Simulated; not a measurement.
# CH₇BSi: single points with varied inputs, part 2 of 2

Gaussian basis; the settings change from run to run.

**7. SVWN5/STO-3G**

Options: a grid of angular degree 11.

in.yaml reads:

```yaml
crystal:
  periodic: [false, false, false]
  atoms:
    - {symbol: C, position_ang: [-1.087858, 0.974956, -0.576913]}
    - {symbol: B, position_ang: [0.112022, 0.000328, -0.689947]}
    - {symbol: Si, position_ang: [1.014128, -0.883143, 0.884833]}
    - {symbol: H, position_ang: [-1.958392, 0.307457, -0.716175]}
    - {symbol: H, position_ang: [-1.157861, 1.712226, -1.379982]}
    - {symbol: H, position_ang: [-1.228599, 1.454133, 0.393409]}
    - {symbol: H, position_ang: [0.516787, -0.288162, -1.783731]}
    - {symbol: H, position_ang: [1.154229, -2.354129, 0.685516]}
    - {symbol: H, position_ang: [0.324945, -0.654189, 2.186687]}
    - {symbol: H, position_ang: [2.393701, -0.320777, 0.999304]}
basis:
  gaussian: {orbitals: STO-3G, final_grid: {core_spheres: 5, valence_spheres: 4, degree: 11}}
hamiltonian: {xc: {name: SVWN5}}
output: {forces: true}
```

Launch:

```sh
dft run in.yaml --threads 2 --pin off --events-out ev --progress --plain --max-ram 32768MiB --backend cpu
```

Output:

```text
Functional definition: SVWN5
  name "SVWN5"
  cite "Dirac, Proc. Camb. Phil. Soc. 26, 376 (1930) doi:10.1017/S0305004100016108"
  cite "Slater, Phys. Rev. 81, 385 (1951) doi:10.1103/PhysRev.81.385"
  cite "Vosko, Wilk & Nusair, Can. J. Phys. 58, 1200 (1980) doi:10.1139/p80-159"
  exchange = slater_x
  correlation = vwn5_c
321 factors; integrals over basis functions are off by at most 1.0e-4 eV
mean field evaluation 1: about -9539.1478 eV, gradient 1.5e1 eV
mean field evaluation 2: about -9539.1307 eV, gradient 1.4e1 eV
mean field evaluation 4: about -9539.8274 eV, gradient 4.0e-1 eV
mean field evaluation 8: about -9539.7441 eV, gradient 2.6e-2 eV
mean field -9539.74409887 eV, -350.5791293627 hartree, gradient 2.3e-5 eV, S^2 0.000000; 0 other end points of the search recorded, 0 dependent functions left out
the calculation of the forces begins
reference -9539.74416172 eV, -350.5791316723 hartree; 16, 16 occupied and 10, 10 virtual orbitals, 321 factors
Total energy: -9539.74416172 eV, -350.5791316723 hartree
Atom 0 at    -1.087858     0.974956    -0.576913 Å, force     0.172430    -0.453898    -0.034736 eV/Å
Atom 1 at     0.112022     0.000328    -0.689947 Å, force     0.875438    -0.642464     0.266967 eV/Å
Atom 2 at     1.014128    -0.883143     0.884833 Å, force    -0.049753     0.183057    -0.143351 eV/Å
Atom 3 at    -1.958392     0.307457    -0.716175 Å, force    -0.317959    -0.118589    -0.024705 eV/Å
Atom 4 at    -1.157861     1.712226    -1.379982 Å, force     0.050311     0.278896    -0.212721 eV/Å
Atom 5 at    -1.228599     1.454133     0.393409 Å, force     0.015821     0.197218     0.337619 eV/Å
Atom 6 at     0.516787    -0.288162    -1.783731 Å, force    -0.253705     0.162036     0.526339 eV/Å
Atom 7 at     1.154229    -2.354129     0.685516 Å, force    -0.074904     0.896666     0.125006 eV/Å
Atom 8 at     0.324945    -0.654189     2.186687 Å, force     0.413459    -0.135338    -0.814475 eV/Å
Atom 9 at     2.393701    -0.320777     0.999304 Å, force    -0.831138    -0.367584    -0.025943 eV/Å
Dipole moment:    -0.144371     0.057423    -0.018561 e Å
```

It took 0.51 s on 2 threads, shared host.

Largest force 1.118 eV/Å, dipole 0.75 D.

**8. LC-wPBE/STO-3G**

Set apart from the defaults: relativity set to none.

in.yaml, as its differences from that of step 7:

```diff
@@ -14,4 +14,3 @@
 basis:
-  gaussian: {orbitals: STO-3G, final_grid: {core_spheres: 5, valence_spheres: 4, degree: 11}}
-hamiltonian: {xc: {name: SVWN5}}
-output: {forces: true}
+  gaussian: {orbitals: STO-3G}
+hamiltonian: {xc: {name: LC-wPBE}, pseudopotentials: {relativity: none}}
```

Launched as before.

Output:

```text
Functional definition: LC-wPBE
  name "LC-wPBE"
  cite "Vydrov & Scuseria, J. Chem. Phys. 125, 234109 (2006) doi:10.1063/1.2409292"
  cite "Heyd & Scuseria, J. Chem. Phys. 120, 7274 (2004) doi:10.1063/1.1668634"
  cite "Ernzerhof & Perdew, J. Chem. Phys. 109, 3313 (1998) doi:10.1063/1.476928"
  cite "Perdew, Burke & Ernzerhof, Phys. Rev. Lett. 77, 3865 (1996) doi:10.1103/PhysRevLett.77.3865"
  parent pbe
  parameter omega = 0.4/bohr
  exchange = pbe_x_sr(omega) + exact_x_lr(omega)
  correlation = pbe_c
321 factors; integrals over basis functions are off by at most 1.0e-4 eV
170 factors; integrals over basis functions are off by at most 4.3e-6 eV
mean field evaluation 1: about -9587.1542 eV, gradient 1.2e1 eV
mean field evaluation 2: about -9587.8114 eV, gradient 3.3e0 eV
mean field evaluation 4: about -9587.8564 eV, gradient 1.1e-1 eV
mean field evaluation 8: about -9587.7663 eV, gradient 1.4e-3 eV
mean field -9587.76630525 eV, -352.3439128965 hartree, gradient 1.9e-5 eV, S^2 0.000000; 0 other end points of the search recorded, 0 dependent functions left out
reference -9587.76630525 eV, -352.3439128966 hartree; 16, 16 occupied and 10, 10 virtual orbitals, 321 factors
Total energy: -9587.76630525 eV, -352.3439128966 hartree
```

It took 1.2 s on 2 threads, shared host.

**9. B97M-V/6-31G***

in.yaml, as its differences from that of step 8:

```diff
@@ -14,3 +14,3 @@
 basis:
-  gaussian: {orbitals: STO-3G}
-hamiltonian: {xc: {name: LC-wPBE}, pseudopotentials: {relativity: none}}
+  gaussian: {orbitals: "6-31G*"}
+hamiltonian: {xc: {name: B97M-V}}
```

Same command.

Output:

```text
Functional definition: B97M-V
  name "B97M-V"
  cite "Mardirossian & Head-Gordon, J. Chem. Phys. 142, 074111 (2015) doi:10.1063/1.4907719"
  cite "Becke, J. Chem. Phys. 107, 8554 (1997) doi:10.1063/1.475007"
  cite "Vydrov & Van Voorhis, J. Chem. Phys. 133, 244103 (2010) doi:10.1063/1.3521275"
  # Of w^i u^j: cxij and so on, Table III.
  parameter cx00 = 1.000
  parameter cx01 = 1.308
  parameter cx02 = 1.901
  parameter cx10 = 0.416
  parameter cx11 = 3.070
  parameter css00 = 1.000
  parameter css02 = -1.855
  parameter css10 = -5.668
  parameter css32 = -20.497
  parameter css42 = -20.364
  parameter cos00 = 1.000
  parameter cos01 = 1.573
  parameter cos03 = -6.298
  parameter cos10 = 2.535
  parameter cos32 = -6.427
  parameter b = 6.0
  parameter c = 0.01
  gx(w, u) = cx00 + cx01*u + cx02*u^2 + (cx10 + cx11*u)*w
  gss(w, u) = css00 + css02*u^2 + css10*w + (css32*w^3 + css42*w^4)*u^2
  gos(w, u) = cos00 + cos01*u + cos03*u^3 + cos10*w + cos32*w^3*u^2
  exchange = spin_sum(e_x_unif_s*gx(b97_w, b97_u_x))
  correlation = spin_sum(e_c_pw_mod_same_spin*gss(b97_w, b97_u_same))
      + integral(e_c_pw_mod_opposite_spin*gos(b97_w_opposite, b97_u_opposite)) + vv10(b, c)
830 factors; their error is unknown
mean field evaluation 1: about -9698.4551 eV, gradient 3.8e1 eV
mean field evaluation 2: about -9696.7755 eV, gradient 4.4e1 eV
mean field evaluation 4: about -9702.0916 eV, gradient 8.2e-1 eV
mean field evaluation 8: about -9702.0223 eV, gradient 2.3e-1 eV
mean field evaluation 16: about -9702.0224 eV, gradient 1.2e-5 eV
mean field -9702.02237900 eV, -356.5427461613 hartree, gradient 1.2e-5 eV, S^2 0.000000; 0 other end points of the search recorded, 0 dependent functions left out
reference -9702.02242734 eV, -356.5427479376 hartree; 16, 16 occupied and 47, 47 virtual orbitals, 830 factors
Total energy: -9702.02242734 eV, -356.5427479376 hartree
```

Wall time 6.5 s (2 threads, shared host).

**10. SVWN5/def2-mTZVPP**

This run has charge +1, multiplicity 2, atoms shaken by 0.03 Å, finite nuclei, high accuracy.

in.yaml reads:

```yaml
crystal:
  periodic: [false, false, false]
  atoms:
    - {symbol: C, position_ang: [-1.081660, 0.952482, -0.571801]}
    - {symbol: B, position_ang: [0.149357, -0.013558, -0.659888]}
    - {symbol: Si, position_ang: [1.065762, -0.903380, 0.934986]}
    - {symbol: H, position_ang: [-1.961776, 0.320810, -0.699257]}
    - {symbol: H, position_ang: [-1.145901, 1.678918, -1.348413]}
    - {symbol: H, position_ang: [-1.240877, 1.455614, 0.335422]}
    - {symbol: H, position_ang: [0.512440, -0.289021, -1.809789]}
    - {symbol: H, position_ang: [1.153367, -2.361382, 0.728572]}
    - {symbol: H, position_ang: [0.300771, -0.692123, 2.201340]}
    - {symbol: H, position_ang: [2.372278, -0.357731, 1.036862]}
basis:
  gaussian: {orbitals: def2-mTZVPP, nuclear_model: gaussian}
total_charge: 1
magnetization: {spin_polarized: true, initial_magnetization: 1}
hamiltonian: {xc: {name: SVWN5}}
accuracy: high
output: {forces: true}
```

The command is unchanged.

Output:

```text
Functional definition: SVWN5
  name "SVWN5"
  cite "Dirac, Proc. Camb. Phil. Soc. 26, 376 (1930) doi:10.1017/S0305004100016108"
  cite "Slater, Phys. Rev. 81, 385 (1951) doi:10.1103/PhysRev.81.385"
  cite "Vosko, Wilk & Nusair, Can. J. Phys. 58, 1200 (1980) doi:10.1139/p80-159"
  exchange = slater_x
  correlation = vwn5_c
2225 factors; integrals over basis functions are off by at most 1.8e-8 eV
mean field evaluation 1: about -9625.7138 eV, gradient 5.8e1 eV
mean field evaluation 2: about -9553.8490 eV, gradient 9.8e1 eV
mean field evaluation 4: about -9640.2732 eV, gradient 1.9e1 eV
mean field evaluation 8: about -9643.7651 eV, gradient 7.0e-1 eV
mean field evaluation 16: about -9643.7648 eV, gradient 5.0e-4 eV
mean field evaluation 32: about -9642.8495 eV, gradient 6.8e0 eV
mean field -9643.76480733 eV, -354.4018198907 hartree, gradient 8.9e-9 eV, S^2 0.751115; 5 other end points of the search recorded, 0 dependent functions left out
the calculation of the forces begins
reference -9643.76481171 eV, -354.4018200517 hartree; 16, 15 occupied and 84, 85 virtual orbitals, 2225 factors
Total energy: -9643.76481171 eV, -354.4018200517 hartree
Atom 0 at    -1.081660     0.952482    -0.571801 Å, force     2.324847    -3.031312     0.379636 eV/Å
Atom 1 at     0.149357    -0.013558    -0.659888 Å, force    -2.938222     2.517667    -1.752510 eV/Å
Atom 2 at     1.065762    -0.903380     0.934986 Å, force    -0.373175    -1.481739     1.446343 eV/Å
Atom 3 at    -1.961776     0.320810    -0.699257 Å, force    -0.611780    -0.700572    -0.040323 eV/Å
Atom 4 at    -1.145901     1.678918    -1.348413 Å, force     0.398972     1.153333    -1.359925 eV/Å
Atom 5 at    -1.240877     1.455614     0.335422 Å, force    -0.441368     1.189813     1.889560 eV/Å
Atom 6 at     0.512440    -0.289021    -1.809789 Å, force     0.808280    -0.700080     0.551541 eV/Å
Atom 7 at     1.153367    -2.361382     0.728572 Å, force    -0.129342    -0.316897    -0.562729 eV/Å
Atom 8 at     0.300771    -0.692123     2.201340 Å, force    -0.414317     0.428949    -0.228460 eV/Å
Atom 9 at     2.372278    -0.357731     1.036862 Å, force     1.376103     0.940838    -0.323132 eV/Å
Dipole moment:    -0.121663     0.101966    -0.206953 e Å
```

Run time: 7.5 s. Hardware: 2 threads, shared host.

Largest force 4.248 eV/Å, ⟨S²⟩ 0.751.

**11. The runs in one table**

| level | charge | multiplicity | geometry | functions | energy (eV) | time |
| --- | --- | --- | --- | --- | --- | --- |
| revPBE/6-31G* | 0 | 1 | shaken, point charge | 63 | -9700.614 | 1.1 s |
| B97M-V/STO-3G | 0 | 1 | relaxed | 26 | -9591.484 | 4.1 s |
| RPA/STO-3G | 0 | 1 | relaxed | 26 | -9568.046 | 0.53 s |
| wB97X/def2-TZVPP | 0 | 1 | relaxed | 202 | -9704.643 | 30 s |
| B3LYP5/6-31G | 0 | 3 | relaxed | 45 | -9696.155 | 3.5 s |
| SVWN5/STO-3G | 0 | 1 | relaxed | 26 | -9539.744 | 0.51 s |
| LC-wPBE/STO-3G | 0 | 1 | relaxed | 26 | -9587.766 | 1.2 s |
| B97M-V/6-31G* | 0 | 1 | relaxed | 63 | -9702.022 | 6.5 s |
| SVWN5/def2-mTZVPP | 1 | 2 | shaken | 100 | -9643.765 | 7.5 s |

**12. What came out**

This closing draws on all 2 parts.

| quantity | value |
| --- | --- |
| runs | 9 |
| quickest | SVWN5/STO-3G, 0.51 s |
| slowest | wB97X/def2-TZVPP, 30 s |
| spread of total energies, same state and geometry | 164.9 eV |
| dipole, same state and geometry | 0.75 to 0.92 D |

Run time spans a factor of 59, from SVWN5/STO-3G to wB97X/def2-TZVPP. The jobs differ in tasks and options as well as level. The totals spread over 165 eV; they can't be compared across methods or bases. At the PBE0-D4/def2-TZVP geometry and in the same state, runs without warnings or point charges leave forces up to 1.22 eV/Å (B97M-V/STO-3G).
